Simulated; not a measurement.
# Al2H (quartet): one geometry, many settings at distance Al1–Al2 = 3.831 Å

Aim: run Al2H (quartet) at one geometry under a spread of methods and options, and see what each costs and gives.

Program: an electronic-structure code, Gaussian basis. Level of theory: the settings change from run to run. These are calculated values, not measurements.

20 further runs of the same task are left out: 18 that didn't finish, 2 set aside as unsound or not needed.

## 1. What is computed

The geometry derives from a PBE0/def2-TZVP stationary point (not a proven minimum). One bond is set to the value named and the two fragments are kept rigid.

3 atoms, charge 0, spin multiplicity 4.

Atoms are counted from 1 here; the program's logs count them from 0.

Bond lengths: Al1–H3 1.583 Å.

## 2. HF/6-31G

Contents of in.yaml:

```yaml
crystal:
  periodic: [false, false, false]
  atoms:
    - {symbol: Al, position_ang: [0.000000, 0.000000, 0.749251]}
    - {symbol: Al, position_ang: [0.000000, 0.000000, -3.081749]}
    - {symbol: H, position_ang: [0.000000, 0.000000, 2.332498]}
basis:
  gaussian: {orbitals: 6-31G}
magnetization: {spin_polarized: true, initial_magnetization: 3}
hamiltonian: {xc: hf}
accuracy: high
scf: {lower_state_search: light}
output: {orbitals: {seedname: orbitals}}
```

The run is started by

```console
dft run in.yaml --threads 1 --pin off --events-out ev --progress --plain --max-ram 2393MiB
```

The program printed:

```text
Functional definition: HF
  name "HF"
  cite "Fock, Z. Phys. 61, 126 (1930) doi:10.1007/BF01340294"
  parent pbe
  exchange = exact_x
  correlation = 0
562 factors; integrals over basis functions are off by at most 3.1e-9 eV
mean field evaluation 1: about -13175.4699 eV, gradient 4.8e0 eV
mean field evaluation 2: about -13175.4755 eV, gradient 4.8e0 eV
mean field evaluation 4: about -13176.0951 eV, gradient 1.1e0 eV
mean field evaluation 8: about -13176.1490 eV, gradient 1.2e-1 eV
mean field evaluation 16: about -13176.5327 eV, gradient 1.3e0 eV
mean field evaluation 32: about -13176.7642 eV, gradient 2.0e-1 eV
mean field evaluation 64: about -13176.5092 eV, gradient 4.0e-1 eV
mean field evaluation 96: about -13176.8856 eV, gradient 5.5e-1 eV
mean field evaluation 128: about -13176.7119 eV, gradient 4.9e-1 eV
mean field evaluation 160: about -13176.6142 eV, gradient 4.1e-1 eV
mean field evaluation 192: about -13176.8220 eV, gradient 7.6e-1 eV
mean field -13176.87052775 eV, -484.2410602913 hartree, gradient 1.2e-8 eV, S^2 3.761367; 10 other end points of the search recorded, 0 dependent functions left out
reference -13176.87052775 eV, -484.2410602913 hartree; 15, 12 occupied and 13, 16 virtual orbitals, 562 factors
Total energy: -13176.87052775 eV, -484.2410602913 hartree
```

Wall time 0.78 s (1 thread of AMD EPYC 7B13, shared host).

From the report: ⟨S²⟩ of the determinant 3.761 (pure quartet: 3.75).

## 3. CISD/def2-mTZVP

Contents of in.yaml:

```yaml
crystal:
  periodic: [false, false, false]
  atoms:
    - {symbol: Al, position_ang: [0.000000, 0.000000, 0.749251]}
    - {symbol: Al, position_ang: [0.000000, 0.000000, -3.081749]}
    - {symbol: H, position_ang: [0.000000, 0.000000, 2.332498]}
basis:
  gaussian: {orbitals: def2-mTZVP}
magnetization: {spin_polarized: false, initial_magnetization: 3}
correlation: {active_space: {ras: {orbitals: [2, 3, 32], electrons: 7, max_holes: 2, max_particles: 2}, fixed_orbitals: true}}
scf: {lower_state_search: off}
output: {forces: true}
```

The command is unchanged.

The program printed (excerpt; [...] marks lines left out):

```text
Functional definition: HF
  name "HF"
  cite "Fock, Z. Phys. 61, 126 (1930) doi:10.1007/BF01340294"
  parent pbe
[...]
421 factors; integrals over basis functions are off by at most 6.6e-4 eV
[...]
mean field -13177.93419483 eV, -484.2801493355 hartree, gradient 2.7e-6 eV, S^2 3.750000; 0 other end points of the search recorded, 0 dependent functions left out
reference -13177.93419483 eV, -484.2801493355 hartree; 15, 12 occupied and 32, 35 virtual orbitals, 421 factors
state -13180.04032812 eV, -484.3575483062 hartree
[...]
Total energy: -13180.04032812 eV, -484.3575483062 hartree
Atom 0 at     0.000000     0.000000     0.749251 Å, force     0.000000     0.000000    -0.562676 eV/Å
Atom 1 at     0.000000     0.000000    -3.081749 Å, force    -0.000000    -0.000000     0.311701 eV/Å
Atom 2 at     0.000000     0.000000     2.332498 Å, force    -0.000000    -0.000000     0.250975 eV/Å
Dipole moment:    -0.000000    -0.000000    -0.228503 e Å
Checks for a lower state left out: starts, cluster_reference, orbital_swaps, neighbouring_geometries, increment
```

It took 2.8 s on 1 thread of AMD EPYC 7B13, shared host.

From the report: 15,445 determinants.

## 4. MP2 on UHF/6-31G

Contents of in.yaml:

```yaml
crystal:
  periodic: [false, false, false]
  atoms:
    - {symbol: Al, position_ang: [0.000000, 0.000000, 0.749251]}
    - {symbol: Al, position_ang: [0.000000, 0.000000, -3.081749]}
    - {symbol: H, position_ang: [0.000000, 0.000000, 2.332498]}
basis:
  gaussian: {orbitals: 6-31G}
magnetization: {spin_polarized: true, initial_magnetization: 3}
correlation: {method: mp2, electrons: all}
output: {forces: true}
```

Launched as before.

The program printed (excerpt; [...] marks lines left out):

```text
Functional definition: HF
  name "HF"
  cite "Fock, Z. Phys. 61, 126 (1930) doi:10.1007/BF01340294"
  parent pbe
[...]
308 factors; integrals over basis functions are off by at most 1.5e-4 eV
[...]
mean field -13176.87044026 eV, -484.2410570760 hartree, gradient 1.7e-6 eV, S^2 3.761368; 19 other end points of the search recorded, 0 dependent functions left out
reference -13176.87044026 eV, -484.2410570760 hartree; 15, 12 occupied and 13, 16 virtual orbitals, 308 factors
second order -1.16342304 eV of doubles, -0.00000000 eV of singles
[...]
Total energy: -13178.03386331 eV, -484.2838120843 hartree
Atom 0 at     0.000000     0.000000     0.749251 Å, force     0.000000    -0.000000    -0.664654 eV/Å
Atom 1 at     0.000000     0.000000    -3.081749 Å, force     0.000000    -0.000000     0.217665 eV/Å
Atom 2 at     0.000000     0.000000     2.332498 Å, force    -0.000000     0.000000     0.446988 eV/Å
Dipole moment:     0.000000    -0.000000    -0.242574 e Å
```

Run time: 0.87 s. Hardware: 1 thread of AMD EPYC 7B13, shared host.

From the report: ⟨S²⟩ of the determinant 3.761 (pure quartet: 3.75).

## 5. MRCISD+Q(5,4)/def2-SVP

Contents of in.yaml:

```yaml
crystal:
  periodic: [false, false, false]
  atoms:
    - {symbol: Al, position_ang: [0.000000, 0.000000, 0.749251]}
    - {symbol: Al, position_ang: [0.000000, 0.000000, -3.081749]}
    - {symbol: H, position_ang: [0.000000, 0.000000, 2.332498]}
basis:
  gaussian: {orbitals: def2-SVP, fitting: {mean_field: def2-universal-jkfit}}
magnetization: {spin_polarized: false, initial_magnetization: 3}
correlation: {method: fic_mrcisd_q, electrons: outside_noble_gas, active_space: {window: {electrons: 5, orbitals: 4}}}
```

Same command.

The program printed (excerpt; [...] marks lines left out):

```text
Functional definition: HF
  name "HF"
  cite "Fock, Z. Phys. 61, 126 (1930) doi:10.1007/BF01340294"
  parent pbe
[...]
274 factors; integrals over basis functions are off by at most 4.1e-1 eV
[...]
mean field -13173.52890816 eV, -484.1182580364 hartree, gradient 7.2e-6 eV, S^2 3.750000; 17 other end points of the search recorded, 0 dependent functions left out
reference -13173.52890816 eV, -484.1182580364 hartree; 15, 12 occupied and 26, 29 virtual orbitals, 274 factors
state -13173.52890816 eV, -484.1182580364 hartree
contracted CI cycle   1: correlation 0.00000000 eV, 0.0000000000 hartree, residual 9.44e0 eV
contracted CI cycle   2: correlation -2.32304851 eV, -0.0853704581 hartree, residual 1.95e0 eV
contracted CI cycle   3: correlation -2.45924031 eV, -0.0903754143 hartree, residual 7.25e-1 eV
contracted CI cycle   4: correlation -2.47855669 eV, -0.0910852785 hartree, residual 2.70e-1 eV
contracted CI cycle   5: correlation -2.48138691 eV, -0.0911892868 hartree, residual 1.14e-1 eV
contracted CI cycle   6: correlation -2.48215297 eV, -0.0912174393 hartree, residual 7.74e-2 eV
contracted CI cycle   7: correlation -2.48253220 eV, -0.0912313756 hartree, residual 5.76e-2 eV
contracted CI cycle   8: correlation -2.48266460 eV, -0.0912362411 hartree, residual 2.54e-2 eV
contracted CI cycle   9: correlation -2.48268808 eV, -0.0912371042 hartree, residual 1.29e-2 eV
contracted CI cycle  10: correlation -2.48269417 eV, -0.0912373279 hartree, residual 6.44e-3 eV
contracted CI cycle  11: correlation -2.48269565 eV, -0.0912373821 hartree, residual 2.84e-3 eV
contracted CI cycle  12: correlation -2.48269589 eV, -0.0912373911 hartree, residual 1.22e-3 eV
contracted CI cycle  13: correlation -2.48269594 eV, -0.0912373929 hartree, residual 5.72e-4 eV
state -13173.52890816 eV, -484.1182580364 hartree; corrected -13176.26962721 eV, -484.2189776036 hartree
WARN: 1 active orbitals are nearly empty or full. The corrections depend on them more than the energy does, and are more stable in an active space without them
Total energy: -13176.26962721 eV, -484.2189776036 hartree
```

It took 2.2 s on 1 thread of AMD EPYC 7B13, shared host.

From the report: 2 determinants; active occupations 2.00, 1.00, 1.00, 1.00. The report marks this result as in doubt.

## 6. BCCD(T) on ROHF/6-31G

Contents of in.yaml:

```yaml
crystal:
  periodic: [false, false, false]
  atoms:
    - {symbol: Al, position_ang: [0.000000, 0.000000, 0.749251]}
    - {symbol: Al, position_ang: [0.000000, 0.000000, -3.081749]}
    - {symbol: H, position_ang: [0.000000, 0.000000, 2.332498]}
basis:
  gaussian: {orbitals: 6-31G}
magnetization: {spin_polarized: false, initial_magnetization: 3}
correlation: {method: bccd_t, electrons: valence}
output: {forces: true}
```

Launched as before.

The program printed (excerpt; [...] marks lines left out):

```text
Functional definition: HF
  name "HF"
  cite "Fock, Z. Phys. 61, 126 (1930) doi:10.1007/BF01340294"
  parent pbe
[...]
308 factors; integrals over basis functions are off by at most 1.5e-4 eV
[...]
mean field -13176.84474100 eV, -484.2401126456 hartree, gradient 1.8e-6 eV, S^2 3.750000; 23 other end points of the search recorded, 0 dependent functions left out
[...]
determinant -13176.84474100 eV, -484.2401126456 hartree, with singles and doubles -13178.52831785 eV, -484.3019829537 hartree
determinant -13176.68864865 eV, -484.2343763574 hartree, with singles and doubles -13178.29991212 eV, -484.2935891979 hartree
determinant -13176.47950800 eV, -484.2266905805 hartree, with singles and doubles -13178.11459437 eV, -484.2867788961 hartree
determinant -13176.13234839 eV, -484.2139327000 hartree, with singles and doubles -13178.53906962 eV, -484.3023780741 hartree
[...]
10 core orbitals not correlated: weight in the atoms' cores, before any rotation towards them, 1.000 or more for the frozen orbitals, at most 0.000 for the correlated occupied ones
reference -13176.13234839 eV, -484.2139327000 hartree; 5, 2 occupied and 13, 16 virtual orbitals, 308 factors
second order -1.46341771 eV of doubles, -0.00797339 eV of singles
cycle   1  -2.39526449 eV  change   -2.2e-3 eV  update   3.4e-2
[...]
cycle  16  -2.38384768 eV  change   -1.7e-7 eV  update   2.6e-7
perturbative correction -0.10709545 eV, -0.0039356850 hartree
WARN: these amplitudes may be one of several solutions (largest doubles amplitude 0.39, level shift 1.49 eV)
[...]
Total energy: -13178.62329151 eV, -484.3054731715 hartree
Atom 0 at     0.000000     0.000000     0.749251 Å, force    -0.000000    -0.000000    -1.224683 eV/Å
Atom 1 at     0.000000     0.000000    -3.081749 Å, force     0.000000    -0.000000     0.536034 eV/Å
Atom 2 at     0.000000     0.000000     2.332498 Å, force     0.000000     0.000000     0.688649 eV/Å
Dipole moment:     0.000000     0.000000    -0.342454 e Å
```

It took 3.2 s on 1 thread of AMD EPYC 7B13, shared host.

From the report: correlation -2.4909 eV; largest double amplitude 0.39. The report flags that the cluster equations may have other roots.

## 7. CCSD(T) on UHF/STO-3G

Contents of in.yaml:

```yaml
crystal:
  periodic: [false, false, false]
  atoms:
    - {symbol: Al, position_ang: [0.000000, 0.000000, 0.749251]}
    - {symbol: Al, position_ang: [0.000000, 0.000000, -3.081749]}
    - {symbol: H, position_ang: [0.000000, 0.000000, 2.332498]}
basis:
  gaussian: {orbitals: STO-3G, fitting: {mean_field: def2-universal-jkfit}}
magnetization: {spin_polarized: true, initial_magnetization: 3}
correlation: {method: ccsd_t, electrons: all}
output: {forces: true}
```

Same command.

The program printed (excerpt; [...] marks lines left out):

```text
Functional definition: HF
  name "HF"
  cite "Fock, Z. Phys. 61, 126 (1930) doi:10.1007/BF01340294"
  parent pbe
[...]
274 factors; integrals over basis functions are off by at most 7.0e-3 eV
[...]
mean field -13013.96947553 eV, -478.2545570405 hartree, gradient 2.6e-6 eV, S^2 3.754935; 19 other end points of the search recorded, 0 dependent functions left out
determinant -13013.96947553 eV, -478.2545570405 hartree, with singles and doubles -13015.56964316 eV, -478.3133621162 hartree
determinant -13013.95550143 eV, -478.2540435017 hartree, with singles and doubles -13015.55549138 eV, -478.3128420478 hartree
determinant -13013.93681210 eV, -478.2533566814 hartree, with singles and doubles -13015.53012506 eV, -478.3119098526 hartree
determinant -13012.58766684 eV, -478.2037765077 hartree, with singles and doubles -13014.00314145 eV, -478.2557942402 hartree
[...]
determinant -13013.95550143 eV, -478.2540435017 hartree, with singles and doubles -13015.55534796 eV, -478.3128367772 hartree
determinant -13013.93681210 eV, -478.2533566814 hartree, with singles and doubles -13015.52994969 eV, -478.3119034079 hartree
reference -13013.96947553 eV, -478.2545570405 hartree; 15, 12 occupied and 4, 7 virtual orbitals, 274 factors
second order -1.03767507 eV of doubles, -0.00000000 eV of singles
cycle   1  -1.60012564 eV  change   -1.2e-6 eV  update   3.1e-6
[...]
cycle  18  -1.60012563 eV  change   -2.7e-8 eV  update   1.4e-8
perturbative correction -0.01352290 eV, -0.0004969575 hartree
[...]
Total energy: -13015.58312406 eV, -478.3138575302 hartree
Atom 0 at     0.000000     0.000000     0.749251 Å, force     0.000000     0.000000     0.806455 eV/Å
Atom 1 at     0.000000     0.000000    -3.081749 Å, force    -0.000000    -0.000000     0.128464 eV/Å
Atom 2 at     0.000000     0.000000     2.332498 Å, force    -0.000000     0.000000    -0.934919 eV/Å
Dipole moment:    -0.000000     0.000000    -0.359244 e Å
```

Wall time 3.2 s (1 thread of AMD EPYC 7B13, shared host).

From the report: ⟨S²⟩ of the determinant 3.755 (pure quartet: 3.75); correlation -1.6136 eV; T1 0.006; largest double amplitude 0.13.

## 8. MP2 on ROHF/cc-pVDZ

Contents of in.yaml:

```yaml
crystal:
  periodic: [false, false, false]
  atoms:
    - {symbol: Al, position_ang: [0.000000, 0.000000, 0.749251]}
    - {symbol: Al, position_ang: [0.000000, 0.000000, -3.081749]}
    - {symbol: H, position_ang: [0.000000, 0.000000, 2.332498]}
basis:
  gaussian: {orbitals: cc-pVDZ}
magnetization: {spin_polarized: false, initial_magnetization: 3}
correlation: {method: mp2, electrons: outside_noble_gas}
```

The command is unchanged.

The program printed (excerpt; [...] marks lines left out):

```text
Functional definition: HF
  name "HF"
  cite "Fock, Z. Phys. 61, 126 (1930) doi:10.1007/BF01340294"
  parent pbe
[...]
406 factors; integrals over basis functions are off by at most 1.1e-3 eV
[...]
mean field -13178.00091213 eV, -484.2826011509 hartree, gradient 1.3e-6 eV, S^2 3.750000; 17 other end points of the search recorded, 0 dependent functions left out
[...]
10 core orbitals not correlated: weight in the atoms' cores, before any rotation towards them, 1.000 or more for the frozen orbitals, at most 0.000 for the correlated occupied ones
reference -13178.00091213 eV, -484.2826011509 hartree; 5, 2 occupied and 26, 29 virtual orbitals, 406 factors
second order -1.90400207 eV of doubles, -0.06591250 eV of singles
Total energy: -13179.97082670 eV, -484.3549941762 hartree
```

Wall time 1.8 s (1 thread of AMD EPYC 7B13, shared host).

## 9. NEVPT4(SD)(5,5)/6-31G*

in.yaml: that of step 8 with these lines changed.

```diff
@@ -7,4 +7,4 @@
 basis:
-  gaussian: {orbitals: cc-pVDZ}
+  gaussian: {orbitals: "6-31G*"}
 magnetization: {spin_polarized: false, initial_magnetization: 3}
-correlation: {method: mp2, electrons: outside_noble_gas}
+correlation: {method: fic_nevpt4_sd, electrons: outside_noble_gas, active_space: {window: {electrons: 5, orbitals: 5}, states: [{multiplicity: 4, weights: [1, 1, 0.5, 0.5]}], root: 3}}
```

Launched as before.

The program printed (excerpt; [...] marks lines left out):

```text
Functional definition: HF
  name "HF"
  cite "Fock, Z. Phys. 61, 126 (1930) doi:10.1007/BF01340294"
  parent pbe
[...]
634 factors; integrals over basis functions are off by at most 1.4e-7 eV
[...]
mean field -13177.13252928 eV, -484.2506886698 hartree, gradient 3.2e-6 eV, S^2 3.750000; 18 other end points of the search recorded, 0 dependent functions left out
reference -13177.13252928 eV, -484.2506886698 hartree; 15, 12 occupied and 25, 28 virtual orbitals, 634 factors
state -13177.36899569 eV, -484.2593786500 hartree
state -13177.20519621 eV, -484.2533591302 hartree
state -13176.39609121 eV, -484.2236250697 hartree
state -13174.72998635 eV, -484.1623968456 hartree
state -13177.36899569 eV, -484.2593786500 hartree; corrected -13179.43919959 eV, -484.3354572402 hartree
state -13177.20519621 eV, -484.2533591302 hartree; corrected -13179.26693170 eV, -484.3291265119 hartree
state -13176.39609121 eV, -484.2236250697 hartree; corrected -13178.15814444 eV, -484.2883793316 hartree
state -13174.72998635 eV, -484.1623968456 hartree; corrected -13176.12023779 eV, -484.2134876437 hartree
Total energy: -13176.12023779 eV, -484.2134876437 hartree
```

Run time: 3.6 s. Hardware: 1 thread of AMD EPYC 7B13, shared host.


## 10. CCSDT(Q) on UHF/6-31G

Contents of in.yaml:

```yaml
crystal:
  periodic: [false, false, false]
  atoms:
    - {symbol: Al, position_ang: [0.000000, 0.000000, 0.749251]}
    - {symbol: Al, position_ang: [0.000000, 0.000000, -3.081749]}
    - {symbol: H, position_ang: [0.000000, 0.000000, 2.332498]}
basis:
  gaussian: {orbitals: 6-31G}
magnetization: {spin_polarized: true, initial_magnetization: 3}
correlation: {method: ccsdt_q, electrons: outside_noble_gas}
accuracy: high
output: {forces: true}
```

The command is unchanged.

The program printed (excerpt; [...] marks lines left out):

```text
Functional definition: HF
  name "HF"
  cite "Fock, Z. Phys. 61, 126 (1930) doi:10.1007/BF01340294"
  parent pbe
[...]
562 factors; integrals over basis functions are off by at most 3.1e-9 eV
[...]
mean field -13176.87052775 eV, -484.2410602913 hartree, gradient 1.2e-8 eV, S^2 3.761367; 22 other end points of the search recorded, 0 dependent functions left out
determinant -13176.87052775 eV, -484.2410602913 hartree, with singles and doubles -13178.52957425 eV, -484.3020291256 hartree
determinant -13176.71781473 eV, -484.2354481912 hartree, with singles and doubles -13178.30250277 eV, -484.2936844024 hartree
determinant -13176.51306807 eV, -484.2279238904 hartree, with singles and doubles -13178.11851647 eV, -484.2869230306 hartree
determinant -13176.14974581 eV, -484.2145720434 hartree, with singles and doubles -13178.54088764 eV, -484.3024448850 hartree
[...]
10 core orbitals not correlated: weight in the atoms' cores, before any rotation towards them, 1.000 or more for the frozen orbitals, at most 0.000 for the correlated occupied ones
reference -13176.87052775 eV, -484.2410602913 hartree; 5, 2 occupied and 13, 16 virtual orbitals, 562 factors
second order -0.98761869 eV of doubles, -0.00000000 eV of singles
cycle   1  -1.35098804 eV  change   -3.6e-1 eV  update   7.6e-2
[...]
cycle  44  -1.81224308 eV  change   8.7e-11 eV  update  5.2e-10
perturbative correction -0.00798638 eV, -0.0002934939 hartree
WARN: these amplitudes may be one of several solutions (largest doubles amplitude 0.67, level shift 0.00 eV)
[...]
Total energy: -13178.69075721 eV, -484.3079524899 hartree
Atom 0 at     0.000000     0.000000     0.749251 Å, force    -0.000000    -0.000000    -1.244883 eV/Å
Atom 1 at     0.000000     0.000000    -3.081749 Å, force     0.000000     0.000000     0.540758 eV/Å
Atom 2 at     0.000000     0.000000     2.332498 Å, force     0.000000     0.000000     0.704125 eV/Å
Dipole moment:    -0.000000     0.000000    -0.334455 e Å
```

Wall time 14 s (1 thread of AMD EPYC 7B13, shared host).

From the report: ⟨S²⟩ of the determinant 3.761 (pure quartet: 3.75); correlation -1.8202 eV; T1 0.117; largest double amplitude 0.67. The report flags that the cluster equations may have other roots.

## 11. The runs in one table

Where basis and cores are those of an earlier FCI/6-31G run (-13178.6907 eV), and the state is the same kind, the miss against it is given. † marks a result that the program doubts.

| level | correlated | functions | energy (eV) | from FCI (meV) | time |
| --- | --- | --- | --- | --- | --- |
| HF/6-31G |  | 28 | -13176.8705 | 1820.2 | 0.78 s |
| CISD/def2-mTZVP | outside noble gas | 47 | -13180.0403 |  | 2.8 s |
| MP2 on UHF/6-31G | all | 28 | -13178.0339 |  | 0.87 s |
| MRCISD+Q(5,4)/def2-SVP † | outside noble gas | 41 | -13176.2696 |  | 2.2 s |
| BCCD(T) on ROHF/6-31G † | valence | 28 | -13178.6233 | 67.4 | 3.2 s |
| CCSD(T) on UHF/STO-3G | all | 19 | -13015.5831 |  | 3.2 s |
| MP2 on ROHF/cc-pVDZ | outside noble gas | 41 | -13179.9708 |  | 1.8 s |
| NEVPT4(SD)(5,5)/6-31G* (excited root 3 of an average) | outside noble gas | 40 | -13176.1202 |  | 3.6 s |
| CCSDT(Q) on UHF/6-31G † | outside noble gas | 28 | -13178.6908 | 0.0 | 14 s |

## 12. Results

| quantity | value |
| --- | --- |
| runs | 9 |
| quickest | HF/6-31G, 0.78 s |
| slowest | CCSDT(Q) on UHF/6-31G †, 14 s |

**Reading.** Total energies in different bases, with other cores or another treatment of relativity can't be set against each other. CCSDT(Q) on UHF/6-31G † took 18 times as long as HF/6-31G; the jobs differ in more than the method. Among the correlated runs with a miss given, it spans -0 to +67 meV. Hartree-Fock, CASSCF and CASCI lack dynamic correlation by design.
